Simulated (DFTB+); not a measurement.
DFTB+ input (SCC-DFTB): The folder sk holds the Slater-Koster set scc that CP2K ships.

```
Geometry = xyzFormat {
6

C     -0.00606224    -0.08532816    -1.27779952
C     -0.01196846     0.00039183    -0.00961282
H      0.06598111     0.81576917    -1.88655018
H     -0.09649583    -1.05817381    -1.76064226
O      0.10755480     0.07163896     1.20502751
H     -0.72173954     0.17891092     1.73144643
}
Hamiltonian = DFTB {
  SCC = Yes
  SCCTolerance = 1e-8
  MaxSCCIterations = 300
  Charge = 1
  SlaterKosterFiles = Type2FileNames {
    Prefix = "sk/"
    Separator = ""
    Suffix = ".spl"
    LowerCaseTypeName = Yes
  }
  MaxAngularMomentum {
    C = "p"
    H = "s"
    O = "p"
  }
  Filling = Fermi { Temperature [K] = 0 }
}
ParserOptions { ParserVersion = 14 }
```

Output:

```
|===============================================================================
|
|  DFTB+ development version
|
|  Copyright (C) 2006 - 2025  DFTB+ developers group
|
|===============================================================================
|
|  When publishing results obtained with DFTB+, please cite the following
|  reference:
|
|    Recent Developments in DFTB+, a Software Package for Efficient Atomistic
|    Quantum Mechanical Simulations, J. Phys. Chem. A 129, 5373−5390 (2025).
|    [https://doi.org/10.1021/acs.jpca.5c01146]
|
|  You should also cite additional publications crediting the parametrization
|  data you use. Please consult the documentation of the SK-files for the
|  references.
|
|===============================================================================

Reading input file 'dftb_in.hsd'
Parser version: 14

--------------------------------------------------------------------------------
Reading SK-files:
./sk/cc.spl
./sk/ch.spl
./sk/co.spl
./sk/hh.spl
./sk/ho.spl
./sk/oo.spl
Done.

Processed input in HSD format written to 'dftb_pin.hsd'

Starting initialization...
--------------------------------------------------------------------------------
WARNING!
-> Dipole printed for a charged system : origin dependent quantity
Mode:                        Static calculation
Self consistent charges:     Yes
SCC-tolerance:                 0.100000E-07
Max. scc iterations:                    300
Shell resolved Hubbard:      No
Spin polarisation:           No
Nr. of up electrons:             8.000000
Nr. of down electrons:           8.000000
Periodic boundaries:         No
Electronic solver:           Relatively robust
Mixer:                       Broyden mixer
Mixing parameter:                  0.200000
Nr. of chrg. vec. in memory:            300
Max. SCC-cycles:                        300
Electronic temperature:              0.100000E-07 H      0.272114E-06 eV
Initial charges:             Set automatically (system chrg:   0.100E+01)
Included shells:             C:  s, p
                             H:  s
                             O:  s, p
Extra options:
                             Mulliken analysis

--------------------------------------------------------------------------------

***  Geometry step: 0

 iSCC Total electronic   Diff electronic      SCC error
    1   -0.78008816E+01    0.00000000E+00    0.64531220E+00
    2   -0.78089249E+01   -0.78008816E+01    0.45431657E+00
    3   -0.78137596E+01   -0.80433440E-02    0.79263566E-01
    4   -0.78148514E+01   -0.48346765E-02    0.15904461E-01
    5   -0.78148570E+01   -0.10917759E-02    0.71512173E-02
    6   -0.78148601E+01   -0.56575482E-05    0.22251521E-02
    7   -0.78148602E+01   -0.30847194E-05    0.12260595E-02
    8   -0.78148603E+01   -0.12447337E-06    0.88247352E-05
    9   -0.78148603E+01   -0.56542286E-07    0.30593172E-07
>> Charges saved for restart in charges.bin
   10   -0.78148603E+01   -0.25304203E-11    0.16454837E-10

Total Energy:                       -7.5038528195 H         -204.1902 eV
Extrapolated to 0K:                 -7.5038528195 H         -204.1902 eV
Total Mermin free energy:           -7.5038528195 H         -204.1902 eV
Force related energy:               -7.5038528195 H         -204.1902 eV

 Fermi distribution function

Calculation with static geometry

********************************************************************************
 iSCC Total electronic   Diff electronic      SCC error
   10   -0.78148603E+01   -0.25304203E-11    0.16454837E-10
********************************************************************************

 Total charge:     1.00000000

 Atomic gross charges (e)
 Atom           Charge
    1      -0.23422466
    2       0.43051079
    3       0.23625186
    4       0.23625186
    5      -0.07108269
    6       0.40229284

Nr. of electrons (up):     16.00000000
Atom populations (up)
 Atom       Population
    1       4.23422466
    2       3.56948921
    3       0.76374814
    4       0.76374814
    5       6.07108269
    6       0.59770716

l-shell populations (up)
 Atom Sh.   l       Population
    1   1   0       1.24301667
    1   2   1       2.99120799
    2   1   0       1.12785950
    2   2   1       2.44162971
    3   1   0       0.76374814
    4   1   0       0.76374814
    5   1   0       1.67116548
    5   2   1       4.39991721
    6   1   0       0.59770716

Orbital populations (up)
 Atom Sh.   l   m       Population  Label
    1   1   0   0       1.24301667  s
    1   2   1  -1       0.98788832  p_y
    1   2   1   0       0.91151876  p_z
    1   2   1   1       1.09180091  p_x
    2   1   0   0       1.12785950  s
    2   2   1  -1       0.62166937  p_y
    2   2   1   0       0.80599933  p_z
    2   2   1   1       1.01396101  p_x
    3   1   0   0       0.76374814  s
    4   1   0   0       0.76374814  s
    5   1   0   0       1.67116548  s
    5   2   1  -1       1.58039404  p_y
    5   2   1   0       1.25213750  p_z
    5   2   1   1       1.56738567  p_x
    6   1   0   0       0.59770716  s

Fermi level:                        -0.4519871375 H          -12.2992 eV
Band energy:                       -12.4789637524 H         -339.5699 eV
TS:                                  0.0000000000 H            0.0000 eV
Band free energy (E-TS):           -12.4789637524 H         -339.5699 eV
Extrapolated E(0K):                -12.4789637524 H         -339.5699 eV
Input / Output electrons (q):     16.0000000000     16.0000000000

Energy H0:                          -7.9554948797 H         -216.4800 eV
Energy SCC:                          0.1406345966 H            3.8269 eV
Total Electronic energy:            -7.8148602831 H         -212.6532 eV
Repulsive energy:                    0.3110074636 H            8.4629 eV
Total energy:                       -7.5038528195 H         -204.1902 eV
Extrapolated to 0:                  -7.5038528195 H         -204.1902 eV
Total Mermin free energy:           -7.5038528195 H         -204.1902 eV
Force related energy:               -7.5038528195 H         -204.1902 eV

Non-constrained calculation

SCC converged

Warning: dipole moment is not defined absolutely!
Dipole moment:   -0.58380763    0.05625410    0.08388426 au
Dipole moment:   -1.48389111    0.14298368    0.21321254 Debye
```

The dipole moment of an ion depends on the origin.
